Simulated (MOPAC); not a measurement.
Input file for MOPAC: AM1 on CHN (SMILES [C-]#[NH+]).

```
AM1 1SCF PRECISE CHARGE=0 THREADS=1
CHN

C      1.10850573 1    -0.00145659 1     0.00000000 1
N     -0.05553633 1    -0.00001724 1    -0.00000000 1
H     -1.05296941 1     0.00147382 1     0.00000000 1
```

The log:

```
*******************************************************************************
 **                                                                           **
 **                              MOPAC v23.2.5                                **
 **                                                                           **
 *******************************************************************************
 ** MOPAC's Digital Object Identifier: https://doi.org/10.5281/zenodo.6511958 **
 **                                                                           **
 ** Please cite the open-source release paper for use of this MOPAC version:  **
 ** J. E. Moussa and J. J. P. Stewart (2026)                                  **
 ** MOPAC: An open-source semiempirical molecular orbital program             **
 ** J. Open Source Softw., 11(119), 8025, https://doi.org/10.21105/joss.08025 **
 *******************************************************************************

                              AM1 CALCULATION RESULTS

 *******************************************************************************
 *  AM1        - The AM1 Hamiltonian to be used
 *
 *
 *
 *                 CHARGE ON SYSTEM = 0
 *
 *
 *
 *  PRECISE    - TIGHTER CRITERIA TO BE USED
 *  1SCF       - DO 1 SCF AND THEN STOP
 *  THREADS=1  - MULTI-THREADING NOT USED
 *  T=         - A TIME OF 172800.0 SECONDS REQUESTED
 *  DUMP=N     - RESTART FILE WRITTEN EVERY 7200.0 SECONDS REQUESTED
 *******************************************************************************
AM1 1SCF PRECISE CHARGE=0 THREADS=1
 CHN

   ATOM   CHEMICAL          X               Y               Z
  NUMBER   SYMBOL      (ANGSTROMS)     (ANGSTROMS)     (ANGSTROMS)

     1       C          1.10850573  *  -0.00145659  *   0.00000000  *
     2       N         -0.05553633  *  -0.00001724  *  -0.00000000  *
     3       H         -1.05296941  *   0.00147382  *   0.00000000  *



          CARTESIAN COORDINATES

    NO.       ATOM           X           Y           Z

     1         C          1.1085     -0.0015      0.0000
     2         N         -0.0555     -0.0000     -0.0000
     3         H         -1.0530      0.0015      0.0000

  H: (AM1): M.J.S. DEWAR ET AL, J. AM. CHEM. SOC. 107 3902-3909 (1985)
  C: (AM1): M.J.S. DEWAR ET AL, J. AM. CHEM. SOC. 107 3902-3909 (1985)
  N: (AM1): M.J.S. DEWAR ET AL, J. AM. CHEM. SOC. 107 3902-3909 (1985)

           Empirical Formula: C H N  =     3 atoms



      MOLECULAR POINT GROUP   :   C*v


      RHF CALCULATION, NO. OF DOUBLY OCCUPIED LEVELS = 5


 -------------------------------------------------------------------------------
 AM1 1SCF PRECISE CHARGE=0 THREADS=1
 CHN



     1SCF WAS SPECIFIED, SO BFGS WAS NOT USED
     SCF FIELD WAS ACHIEVED


                              AM1 CALCULATION
                                                       MOPAC v23.2.5 Linux




          FINAL HEAT OF FORMATION =         49.56927 KCAL/MOL =     207.39782 KJ/MOL


          COSMO AREA              =         62.12 SQUARE ANGSTROMS
          COSMO VOLUME            =         44.26 CUBIC ANGSTROMS

          IONIZATION POTENTIAL    =         12.460521 EV
          HOMO LUMO ENERGIES (EV) =        -12.461  2.204
          NO. OF FILLED LEVELS    =          5
          MOLECULAR WEIGHT        =         27.0256         POINT GROUP:  C*v

          MOLECULAR DIMENSIONS (Angstroms)

            Atom       Atom       Distance
            H     3    C     1     2.16148
            N     2    C     1     0.00014
            C     1    N     2     0.00000


          SCF CALCULATIONS        =          1





   ATOM   CHEMICAL          X               Y               Z
  NUMBER   SYMBOL      (ANGSTROMS)     (ANGSTROMS)     (ANGSTROMS)

     1       C          1.10850573  *  -0.00145659  *   0.00000000  *
     2       N         -0.05553633  *  -0.00001724  *  -0.00000000  *
     3       H         -1.05296941  *   0.00147382  *   0.00000000  *

                             CARTESIAN COORDINATES

   1    C        1.108505730    -0.001456590     0.000000000
   2    N       -0.055536330    -0.000017240    -0.000000000
   3    H       -1.052969410     0.001473820     0.000000000


           Empirical Formula: C H N  =     3 atoms



      MOLECULAR POINT GROUP   :   C*v


                  EIGENVALUES
 -36.95644 -22.43172 -13.74131 -13.74131 -12.46052   2.20422   2.20422   2.78793
   7.47055


              NET ATOMIC CHARGES AND DIPOLE CONTRIBUTIONS

  ATOM NO.   TYPE          CHARGE      No. of ELECS.   s-Pop       p-Pop
    1          C           0.106870        3.8931     1.79235     2.10078
    2          N          -0.383962        5.3840     1.50544     3.87852
    3          H           0.277092        0.7229     0.72291
 DIPOLE           X         Y         Z       TOTAL
 POINT-CHG.    -0.730     0.001     0.000     0.730
 HYBRID        -1.760     0.002    -0.000     1.760
 SUM           -2.490     0.004    -0.000     2.490


          ATOMIC ORBITAL ELECTRON POPULATIONS

     Atom    s        px        py        pz
    1  C   1.79235   0.88584   0.60747   0.60747
    2  N   1.50544   1.09346   1.39253   1.39253
    3  H   0.72291

 **********************
 *                    *
 * JOB ENDED NORMALLY *
 *                    *
 **********************




 == MOPAC DONE ==
```

The run finished.

Cost: roughly 0.010 core-seconds.
